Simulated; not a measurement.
Results of r²SCAN (plane waves, PAW) for rock-salt RbCl.

Run with plane-wave cutoff 560 eV, 10×10×10 k mesh, Fermi–Dirac smearing 0.01 eV, scalar-relativistic PAW data made under PBE.

Properties against volume:

```tsv
V (Å³/atom)	P (GPa)	direct gap at Γ (eV)
34.008	1.21	5.756
34.732	0.75	5.685
35.455	0.35	5.617
36.179	0.00	5.552
36.902	-0.32	5.489
37.626	-0.59	5.430
38.349	-0.84	5.373
```

A straight line through the gaps at Γ against ln V gives a volume deformation potential dE_g(Γ)/d ln V of -3.2 eV: the gap at Γ widens under compression.

Measured, for comparison: band gap 8.5 eV (temperature not stated, not corrected to a static lattice, our sources range from 8.29 to 8.50; as tabulated in Aguado et al. (1998), arXiv:cond-mat/9809176).

Spin–orbit coupling is not included.
